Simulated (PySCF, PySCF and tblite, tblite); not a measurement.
# C₃H₇N: conformers and averaged spectra, part 2 of 2

PySCF and tblite. Atoms count from 0. Earlier steps stand in the parts before.

## Step 8: Couplings, conformer 2: B3LYP/pcJ-1

What the job is given:

```
{"job": {"xc": "B3LYP", "basis": "pcJ-1", "kind": "j"}, "charge": 0, "multiplicity": 1}
N      1.438214     0.315766     0.440067
C      0.238581    -0.426172     0.173168
C     -1.062812     0.290947     0.368470
C     -0.571511    -0.006628    -1.015951
H      2.219593    -0.056086    -0.089484
H      1.676300     0.276921     1.425505
H      0.251680    -1.494015     0.407186
H     -1.905775    -0.263411     0.751613
H     -1.011211     1.313941     0.704818
H     -1.073340    -0.767563    -1.593763
H     -0.194294     0.818970    -1.597592
```

Log:

```text
coarse grid: 8664 points
cycle   1  E = -173.1787372467  dE =  4.460e-01  |g| = 4.547e-01  |ddm| = 2.483e+00
cycle   2  E = -173.1491441372  dE =  2.959e-02  |g| = 5.901e-01  |ddm| = 9.235e-01
cycle   3  E = -173.2289332946  dE = -7.979e-02  |g| = 3.297e-02  |ddm| = 5.266e-01
cycle   4  E = -173.2290367796  dE = -1.035e-04  |g| = 2.139e-02  |ddm| = 3.919e-02
cycle   5  E = -173.2291315764  dE = -9.480e-05  |g| = 5.270e-03  |ddm| = 2.018e-02
cycle   6  E = -173.2291374504  dE = -5.874e-06  |g| = 2.952e-04  |ddm| = 4.084e-03
final grid: 82224 points
cycle   7  E = -173.2603932993  dE = -7.258e-05  |g| = 5.936e-03  |ddm| = 1.862e-02
cycle   8  E = -173.2603877968  dE =  5.503e-06  |g| = 7.733e-03  |ddm| = 1.101e-02
cycle   9  E = -173.2604015687  dE = -1.377e-05  |g| = 3.208e-04  |ddm| = 6.266e-03
cycle  10  E = -173.2604015683  dE =  3.055e-10  |g| = 3.084e-04  |ddm| = 4.500e-04
cycle  11  E = -173.2604015888  dE = -2.046e-08  |g| = 2.814e-05  |ddm| = 2.481e-04
cycle  12  E = -173.2604015890  dE = -1.540e-10  |g| = 3.951e-06  |ddm| = 2.685e-05
converged SCF energy = -173.2604015890

Indirect spin-spin couplings (Hz)
  i      j    bonds     total        FC       PSO       DSO        SD
  0 N    1 C    1     -8.501    -8.078     0.264    -0.085    -0.603
  0 N    2 C    2     -3.249    -3.366     0.113     0.012    -0.008
  0 N    3 C    2     -3.305    -3.421     0.113     0.012    -0.008
  0 N    4 H    1    -68.664   -65.306    -2.890    -0.249    -0.218
  0 N    5 H    1    -68.652   -65.294    -2.890    -0.250    -0.218
  0 N    6 H    2      0.747     0.738    -0.180     0.166     0.024
  0 N    7 H    3     -1.733    -1.788    -0.139     0.197    -0.003
  0 N    8 H    3     -3.580    -3.603     0.030    -0.021     0.015
  0 N    9 H    3     -1.747    -1.802    -0.139     0.197    -0.003
  0 N   10 H    3     -3.567    -3.591     0.032    -0.021     0.014
  1 C    2 C    1     17.813    18.702    -1.095     0.206         -
  1 C    3 C    1     17.843    18.733    -1.095     0.206         -
  1 C    4 H    2     -2.145    -2.080     0.284    -0.349         -
  1 C    5 H    2     -2.169    -2.105     0.284    -0.349         -
  1 C    6 H    1    172.693   171.293     0.328     1.072         -
  1 C    7 H    2     -0.523    -0.588     0.359    -0.294         -
  1 C    8 H    2     -3.128    -3.227     0.378    -0.279         -
  1 C    9 H    2     -0.518    -0.583     0.359    -0.294         -
  1 C   10 H    2     -3.132    -3.232     0.378    -0.279         -
  2 C    3 C    1     16.582    17.214    -0.801     0.169         -
  2 C    4 H    3     10.006    10.109     0.522    -0.625         -
  2 C    5 H    3      0.307     0.347     0.199    -0.239         -
  2 C    6 H    2      2.151     2.140     0.333    -0.322         -
  2 C    7 H    1    164.531   162.880     0.858     0.793         -
  2 C    8 H    1    168.762   167.248     0.688     0.826         -
  2 C    9 H    2     -2.061    -2.176     0.504    -0.390         -
  2 C   10 H    2     -2.000    -2.094     0.452    -0.359         -
  3 C    4 H    3      0.244     0.284     0.203    -0.243         -
  3 C    5 H    3      9.978    10.082     0.520    -0.624         -
  3 C    6 H    2      2.190     2.179     0.333    -0.322         -
  3 C    7 H    2     -2.069    -2.184     0.504    -0.390         -
  3 C    8 H    2     -2.004    -2.098     0.452    -0.358         -
  3 C    9 H    1    164.485   162.833     0.859     0.793         -
  3 C   10 H    1    168.793   167.281     0.686     0.826         -
  4 H    5 H    2     -7.599    -8.312     5.335    -4.621         -
  4 H    6 H    3      1.326     1.553     0.861    -1.088         -
  4 H    7 H    4      1.293     1.417     2.163    -2.287         -
  4 H    8 H    4     -0.658    -0.530     2.001    -2.128         -
  4 H    9 H    4     -0.311    -0.176     1.198    -1.333         -
  5 H    6 H    3      1.243     1.471     0.877    -1.105         -
  5 H    7 H    4     -0.306    -0.171     1.194    -1.329         -
  5 H    9 H    4      1.287     1.411     2.165    -2.289         -
  5 H   10 H    4     -0.670    -0.542     1.993    -2.122         -
  6 H    7 H    3      7.139     7.209     0.256    -0.326         -
  6 H    8 H    3      3.569     3.641     2.787    -2.859         -
  6 H    9 H    3      7.117     7.187     0.255    -0.325         -
  6 H   10 H    3      3.562     3.634     2.786    -2.859         -
  7 H    8 H    2     -5.611    -5.775     3.294    -3.130         -
  7 H    9 H    3     10.418    10.489     0.488    -0.558         -
  7 H   10 H    3      6.778     6.826     2.840    -2.887         -
  8 H    9 H    3      6.783     6.830     2.839    -2.887         -
  8 H   10 H    3     11.299    11.358     0.277    -0.337         -
  9 H   10 H    2     -5.628    -5.791     3.293    -3.130         -
```

Wall time 15 s (1 thread of Arm Neoverse V1, shared host); peak memory 0.76 GiB.

This run: HOMO -6.53 eV, LUMO 1.32 eV; dipole 1.34 D.

## Step 9: Averages: properties at KT3/pcSseg-1 in chloroform

What the job is given:

```
{"job": {"study": "conf", "smiles": "NC1CC1", "search": {"seed": 430, "n_embed": 60, "ff_keep": 14, "window": 2.5, "nmax": 10, "temps": [150, 180, 200, 298.15, 600], "t_ref": 298.15, "order": 0.0005, "w0": 0}, "level": {"nmr": {"xc": "KT3", "basis": "pcSseg-1", "solvent": "chloroform"}, "sp": {"xc": "PBE0", "basis": "def2-SVP", "solvent": "chloroform"}, "j": {"xc": "B3LYP", "basis": "pcJ-1"}}, "kind": "conf"}, "charge": 0, "multiplicity": 1}
N      1.438214     0.315766     0.440067
C      0.238581    -0.426172     0.173168
C     -1.062812     0.290947     0.368470
C     -0.571511    -0.006628    -1.015951
H      2.219593    -0.056086    -0.089484
H      1.676300     0.276921     1.425505
H      0.251680    -1.494015     0.407186
H     -1.905775    -0.263411     0.751613
H     -1.011211     1.313941     0.704818
H     -1.073340    -0.767563    -1.593763
H     -0.194294     0.818970    -1.597592
```

Log:

```text
conformer  sym    E(xTB)   E(DFT)   G(298.15 K)  weight  dipole/D
    1     C1      0.000    1.926    1.711   0.0528    1.340
    2     Cs      0.888    0.000    0.000   0.9472    1.533

mean shielding (ppm) by class
class atoms           150 K      180 K      200 K   298.15 K      600 K
  0 N  0            215.168    215.174    215.182    215.254    215.571
  1 C  1            156.177    156.168    156.157    156.056    155.616
  2 C  2,3          175.487    175.489    175.491    175.509     175.59
  3 H  4,5           30.221     30.224     30.228     30.266     30.431
  4 H  6             28.979     28.981     28.983     29.006     29.103
  5 H  7,9           31.304     31.304     31.303       31.3     31.285
  6 H  8,10          31.564     31.565     31.566     31.574     31.611
```

It took 49 s on 1 thread of Arm Neoverse V1, shared host. This counts the runs that the step sums up.

The search (ETKDG and KDG, MMFF94s, GFN2-xTB) embedded 60 structures, kept 2 distinct ones after the force field and 2 after xTB; 2 were carried on (window 2.5 kcal/mol at the search's own energies). Energies: PBE0/def2-SVP in chloroform with D3(BJ).

Conformer by conformer (298 K):

| no. | group | mirror pair | ΔE xTB | ΔE DFT | ΔG | weight (%) | μ (D) | H4–N0–C1–C2 (°) | A, B, C (GHz) |
| --- | --- | --- | --- | --- | --- | --- | --- | --- | --- |
| 1 | C1 | yes | 0.00 | 1.93 | 1.71 | 5.3 | 1.34 | 83 | 16.48, 6.62, 5.81 |
| 2 | Cs | no | 0.89 | 0.00 | 0.00 | 94.7 | 1.53 | -154 | 16.53, 6.75, 5.83 |

Energies in kcal/mol. ΔG holds xTB vibrations and rotation, symmetry numbers and mirror pairs.

Weights (%) by temperature:

| no. | 150 K | 180 K | 200 K | 298 K | 600 K |
| --- | --- | --- | --- | --- | --- |
| 2 | 99.8 | 99.4 | 99.0 | 94.7 | 76.1 |
| 1 | 0.2 | 0.6 | 1.0 | 5.3 | 23.9 |

Other ways of weighting, at the same temperature:

| scheme | 2 | 1 | mean μ (D) |
| --- | --- | --- | --- |
| DFT free energy | 95 | 5 | 1.52 |
| DFT energy, symmetry counted | 93 | 7 | 1.52 |
| DFT energy alone | 96 | 4 | 1.53 |
| xTB energy, symmetry counted | 10 | 90 | 1.36 |
| xTB free energy | 13 | 87 | 1.37 |
| lowest conformer only | 100 | 0 | 1.53 |
| equal weights | 50 | 50 | 1.44 |

Shifts against references run at the same level (¹³C TMS 185.3, ¹H TMS 31.75 ppm of shielding), by class of atoms, at 298 K:

| atoms | environment | no. 2 | no. 1 | average | measured |
| --- | --- | --- | --- | --- | --- |
| C1 | three-membered-ring carbon | 29.1 | 31.5 | 29.2 | 24.0 |
| C2, C3 | three-membered-ring carbon | 9.8 | 9.4 | 9.8 | 7.4 |
| H6 | hydrogen on a three-membered-ring carbon | 2.77 | 2.25 | 2.74 | 2.23 |
| H4, H5 | hydrogen on an amine nitrogen | 1.53 | 0.64 | 1.48 | – |
| H7, H9 | hydrogen on a three-membered-ring carbon | 0.44 | 0.52 | 0.45 | – |
| H8, H10 | hydrogen on a three-membered-ring carbon | 0.18 | -0.02 | 0.17 | – |
| N0 | amine nitrogen | 215.2 (σ) | 216.9 (σ) | 215.3 (σ) | – |

Measured: solution, not stated per compound (mostly CDCl3 or CCl4); Pretsch, Buehlmann, Badertscher, Structure Determination of Organic Compounds, 4th ed. (2009).

Couplings (Hz, B3LYP/pcJ-1; one pair named for each class), from conformers that hold 100 % of the weight:

| pair | bonds | no. 2 | no. 1 | average |
| --- | --- | --- | --- | --- |
| C1–H6 | 1 | 172.7 | 176.4 | 172.9 |
| C2–H8 | 1 | 168.8 | 163.8 | 168.5 |
| C2–H7 | 1 | 164.5 | 164.7 | 164.5 |
| N0–H4 | 1 | -68.7 | -67.3 | -68.6 |
| C1–C2 | 1 | 17.8 | 16.4 | 17.8 |
| C2–C3 | 1 | 16.6 | 12.9 | 16.4 |
| N0–C1 | 1 | -8.5 | -5.5 | -8.3 |
| H4–H5 | 2 | -7.6 | -8.4 | -7.6 |
| H7–H8 | 2 | -5.6 | -6.9 | -5.7 |
| N0–C2 | 2 | -3.3 | -0.4 | -3.1 |
| C1–H8 | 2 | -3.1 | -2.9 | -3.1 |
| C1–H4 | 2 | -2.2 | -3.1 | -2.2 |
| C2–H9 | 2 | -2.1 | -2.6 | -2.1 |
| C2–H6 | 2 | 2.2 | 0.4 | 2.1 |
| C2–H10 | 2 | -2.0 | -1.9 | -2.0 |
| H8–H10 | 3 | 11.3 | 11.5 | 11.3 |
| H7–H9 | 3 | 10.4 | 11.1 | 10.4 |
| H6–H7 | 3 | 7.1 | 8.0 | 7.2 |
| H7–H10 | 3 | 6.8 | 6.8 | 6.8 |
| C2–H4 | 3 | 5.1 | 3.7 | 5.1 |
| H6–H8 | 3 | 3.6 | 4.3 | 3.6 |
| N0–H8 | 3 | -3.6 | -2.2 | -3.5 |
| N0–H7 | 3 | -1.7 | -1.1 | -1.7 |

Effective distances for nuclear Overhauser effects, ⟨r⁻⁶⟩^(−1/6) over all pairs of two classes (Å): H7···H8 2.02; H4···H6 2.49; H6···H7 2.51; H6···H8 3.09; H4···H8 3.15; H4···H7 3.89.

## Step 10: Shieldings, conformer 1: HSE06/6-311+G(2d,p)

What the job is given:

```
{"job": {"xc": "HSE06", "basis": "6-311+G(2d,p)", "kind": "nmr", "pop": false}, "charge": 0, "multiplicity": 1}
N      1.602389    -0.066944    -0.239281
C      0.357902    -0.190993     0.459088
C     -0.832963     0.687304     0.168137
C     -0.833833    -0.761345    -0.237799
H      2.169421     0.671195     0.165783
H      1.442391     0.156450    -1.215761
H      0.519569    -0.477017     1.492198
H     -1.467011     0.995202     0.985195
H     -0.742052     1.427036    -0.614421
H     -1.468968    -1.447929     0.299815
H     -0.741421    -0.990288    -1.288918
```

Log:

```text
coarse grid: 8664 points
cycle   1  E = -173.0632231349  dE =  4.669e-01  |g| = 4.136e-01  |ddm| = 2.617e+00
cycle   2  E = -173.0390039653  dE =  2.422e-02  |g| = 5.353e-01  |ddm| = 1.599e+00
cycle   3  E = -173.1075993773  dE = -6.860e-02  |g| = 4.323e-02  |ddm| = 9.833e-01
cycle   4  E = -173.1078516883  dE = -2.523e-04  |g| = 2.593e-02  |ddm| = 7.613e-02
cycle   5  E = -173.1080001114  dE = -1.484e-04  |g| = 5.920e-03  |ddm| = 2.803e-02
cycle   6  E = -173.1080080021  dE = -7.891e-06  |g| = 8.815e-04  |ddm| = 1.448e-02
final grid: 82224 points
cycle   7  E = -173.1008211229  dE = -5.874e-05  |g| = 6.013e-03  |ddm| = 6.617e-02
cycle   8  E = -173.1008153540  dE =  5.769e-06  |g| = 7.684e-03  |ddm| = 2.091e-02
cycle   9  E = -173.1008297473  dE = -1.439e-05  |g| = 4.138e-04  |ddm| = 1.149e-02
cycle  10  E = -173.1008297593  dE = -1.199e-08  |g| = 2.746e-04  |ddm| = 8.953e-04
cycle  11  E = -173.1008297766  dE = -1.724e-08  |g| = 4.374e-05  |ddm| = 3.231e-04
cycle  12  E = -173.1008297770  dE = -3.915e-10  |g| = 1.035e-05  |ddm| = 5.369e-05
converged SCF energy = -173.1008297770

GIAO shielding tensors (ppm)
atom      isotropic    diamagn.    paramagn.     s11        s22        s33       span
  0 N      217.419     313.322     -95.904    177.671    225.198    249.386     71.715
  1 C      158.352     241.157     -82.805    119.876    143.874    211.307     91.432
  2 C      176.321     246.880     -70.559    140.763    174.249    213.951     73.187
  3 C      181.082     249.386     -68.304    152.862    176.980    213.405     60.544
  4 H       30.894      30.694       0.199     23.952     28.449     40.280     16.328
  5 H       32.321      31.690       0.631     25.663     31.001     40.300     14.637
  6 H       29.653      30.639      -0.985     23.165     28.381     37.415     14.250
  7 H       31.605      31.307       0.298     26.065     27.656     41.095     15.030
  8 H       32.103      31.839       0.264     26.976     29.795     39.539     12.563
  9 H       31.454      31.357       0.096     25.951     27.369     41.041     15.090
 10 H       31.842      32.084      -0.242     26.817     29.336     39.373     12.557
```

It took 16 s on 1 thread of Arm Neoverse V1, shared host; peak memory 0.65 GiB.

In short: HOMO -6.04 eV, LUMO 0.20 eV; dipole 1.22 D.

## Step 11: Shieldings, conformer 2: HSE06/6-311+G(2d,p)

What the job is given:

```
{"job": {"xc": "HSE06", "basis": "6-311+G(2d,p)", "kind": "nmr", "pop": false}, "charge": 0, "multiplicity": 1}
N      1.438214     0.315766     0.440067
C      0.238581    -0.426172     0.173168
C     -1.062812     0.290947     0.368470
C     -0.571511    -0.006628    -1.015951
H      2.219593    -0.056086    -0.089484
H      1.676300     0.276921     1.425505
H      0.251680    -1.494015     0.407186
H     -1.905775    -0.263411     0.751613
H     -1.011211     1.313941     0.704818
H     -1.073340    -0.767563    -1.593763
H     -0.194294     0.818970    -1.597592
```

Log:

```text
coarse grid: 8664 points
cycle   1  E = -173.0658712454  dE =  4.669e-01  |g| = 4.210e-01  |ddm| = 2.609e+00
cycle   2  E = -173.0325826872  dE =  3.329e-02  |g| = 5.749e-01  |ddm| = 2.419e+00
cycle   3  E = -173.1116008470  dE = -7.902e-02  |g| = 3.736e-02  |ddm| = 1.840e+00
cycle   4  E = -173.1117389548  dE = -1.381e-04  |g| = 2.651e-02  |ddm| = 7.234e-02
cycle   5  E = -173.1118973369  dE = -1.584e-04  |g| = 4.231e-03  |ddm| = 3.663e-02
cycle   6  E = -173.1119012538  dE = -3.917e-06  |g| = 4.357e-04  |ddm| = 4.900e-03
final grid: 82224 points
cycle   7  E = -173.1047523039  dE = -5.319e-05  |g| = 6.013e-03  |ddm| = 5.736e-02
cycle   8  E = -173.1047449897  dE =  7.314e-06  |g| = 8.224e-03  |ddm| = 2.176e-02
cycle   9  E = -173.1047606243  dE = -1.563e-05  |g| = 4.841e-04  |ddm| = 1.355e-02
cycle  10  E = -173.1047606473  dE = -2.304e-08  |g| = 2.714e-04  |ddm| = 1.275e-03
cycle  11  E = -173.1047606640  dE = -1.674e-08  |g| = 3.853e-05  |ddm| = 3.835e-04
cycle  12  E = -173.1047606644  dE = -3.220e-10  |g| = 5.287e-06  |ddm| = 1.407e-04
converged SCF energy = -173.1047606644

GIAO shielding tensors (ppm)
atom      isotropic    diamagn.    paramagn.     s11        s22        s33       span
  0 N      218.465     315.056     -96.591    193.348    211.245    250.802     57.454
  1 C      161.285     243.392     -82.107    131.785    138.048    214.022     82.237
  2 C      179.346     246.482     -67.135    147.850    177.056    213.132     65.282
  3 C      179.255     246.496     -67.242    147.665    177.007    213.092     65.427
  4 H       30.817      30.540       0.276     23.472     28.324     40.654     17.182
  5 H       30.814      30.552       0.262     23.461     28.337     40.644     17.182
  6 H       29.344      30.234      -0.890     21.883     28.295     37.856     15.973
  7 H       31.680      31.256       0.424     26.181     27.456     41.403     15.222
  8 H       31.691      31.157       0.534     26.499     28.785     39.790     13.291
  9 H       31.681      31.259       0.422     26.182     27.459     41.403     15.221
 10 H       31.690      31.154       0.536     26.499     28.785     39.787     13.288
```

Run time: 16 s. Hardware: 1 thread of Arm Neoverse V1, shared host; peak memory 0.66 GiB.

In short: HOMO -6.52 eV, LUMO 0.08 eV; dipole 1.26 D.

## Step 12: Averages: properties at HSE06/6-311+G(2d,p)

What the job is given:

```
{"job": {"study": "conf", "smiles": "NC1CC1", "search": {"seed": 430, "n_embed": 60, "ff_keep": 14, "window": 2.5, "nmax": 10, "temps": [150, 180, 200, 298.15, 600], "t_ref": 298.15, "order": 0.0005, "w0": 0}, "level": {"nmr": {"xc": "HSE06", "basis": "6-311+G(2d,p)"}, "change": "HSE06/6-311+G(2d,p)", "top": 4}, "kind": "conf"}, "charge": 0, "multiplicity": 1}
N      1.438214     0.315766     0.440067
C      0.238581    -0.426172     0.173168
C     -1.062812     0.290947     0.368470
C     -0.571511    -0.006628    -1.015951
H      2.219593    -0.056086    -0.089484
H      1.676300     0.276921     1.425505
H      0.251680    -1.494015     0.407186
H     -1.905775    -0.263411     0.751613
H     -1.011211     1.313941     0.704818
H     -1.073340    -0.767563    -1.593763
H     -0.194294     0.818970    -1.597592
```

Log:

```text
conformer  sym    E(xTB)   E(DFT)   G(298.15 K)  weight  dipole/D
    1     C1      0.000    2.448    2.232   0.0226    1.225
    2     Cs      0.888    0.000    0.000   0.9774    1.260

mean shielding (ppm) by class
class atoms           150 K      180 K      200 K   298.15 K      600 K
  0 N  0            218.464    218.463    218.462    218.441    218.289
  1 C  1            161.284    161.281    161.277    161.219    160.791
  2 C  2,3            179.3      179.3    179.299    179.287      179.2
  3 H  4,5           30.816     30.816     30.818     30.833     30.949
  4 H  6             29.344     29.345     29.345     29.351     29.396
  5 H  7,9           31.681      31.68      31.68     31.677     31.655
  6 H  8,10          31.691     31.691     31.691     31.697     31.738
```

Run time: 32 s. Hardware: 1 thread of Arm Neoverse V1, shared host. This counts the runs that the step sums up.

Against the first level, at 298 K (shieldings, ppm; largest changes first):

| atoms | KT3/pcSseg-1 in chloroform | HSE06/6-311+G(2d,p) | change |
| --- | --- | --- | --- |
| C1 | 156.1 | 161.2 | +5.2 |
| C2, C3 | 175.5 | 179.3 | +3.8 |
| N0 | 215.3 | 218.4 | +3.2 |
| H4, H5 | 30.27 | 30.83 | +0.57 |
| H7, H9 | 31.30 | 31.68 | +0.38 |
| H6 | 29.01 | 29.35 | +0.34 |
| H8, H10 | 31.57 | 31.70 | +0.12 |

Weights: from PBE0/def2-SVP in chloroform energies 1: 5 %, 2: 95 %; from HSE06/6-311+G(2d,p) energies 1: 2 %, 2: 98 % (with a dispersion term where the level has one and the same thermal terms, so they don't follow from the SCF energies alone). Times: 49 s and 32 s.

## Step 13: What came out

What follows sums up all 2 parts.

```
                                        quantity                                                value
                                      conformers  2; the first in weight is no. 2 (Cs), 95 % at 298 K
                         root-mean-square dipole                                               1.52 D
averaged ¹³C shifts (KT3/pcSseg-1 in chloroform)                                        29.2, 9.8 ppm
 averaged ¹H shifts (KT3/pcSseg-1 in chloroform)                           2.74, 1.48, 0.45, 0.17 ppm
```

Conformer 2 leads with 95 % at 298 K, and its share goes from 100 % at 150 K to 76 % at 600 K. xTB puts no. 1 lowest, DFT no. 2. Among conformers over 5 %, H4, H5 differ by 0.89 ppm, while the average moves by 0.21 ppm from 150 to 600 K. Against 2 measured ¹³C shifts the average misses by 3.8 ppm, the leading conformer alone by 3.8 ppm. Against 1 measured ¹H shift the average misses by 0.51 ppm, the leading conformer alone by 0.54 ppm. Vibration is missing from the shifts, so part of that gap is not the functional's. Protons on O, N, S or Se exchange and bind to solvent, so their values hold for the lone molecule only. Between KT3/pcSseg-1 in chloroform and HSE06/6-311+G(2d,p), C1 changes most, by 5.2 ppm of raw shielding; the energies behind both averages, dispersion terms included where typed, rank the same conformer first.
